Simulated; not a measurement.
# SnS (Pnma, No. 62)

These are r²SCAN+rVV10 (plane waves, PAW) values and carry that method's errors.

Settings: plane-wave cutoff 560 eV, 8×8×4 k mesh (along the axes of the cell as run), Fermi–Dirac smearing 0.01 eV, scalar-relativistic PAW data made under PBE.

Cell: relaxed at this level.

```
Property                                            Result
-------------------------------------------  -------------
equilibrium volume per atom                  24.56 Å³/atom
bulk modulus B0                                   30.5 GPa
band gap                                           1.07 eV
smallest direct gap on the k points sampled        1.31 eV
Γ–Γ gap                                            1.73 eV
```

Measured, for comparison: band gap 1.08 eV (temperature not stated, not corrected to a static lattice, compiled measured gap; kind and temperature not stated; as tabulated in Kothakonda et al. (2022), arXiv:2208.02841).

Note: the relaxation could not lower the start's symmetry, so the cell can be a saddle point above a distorted one; the bulk modulus comes from volumes at which shape and atoms were relaxed.

Spin–orbit coupling is not included.

Static lattice: no zero-point or thermal effects.

Cost on a shared machine: around 50 core-minutes (rough).
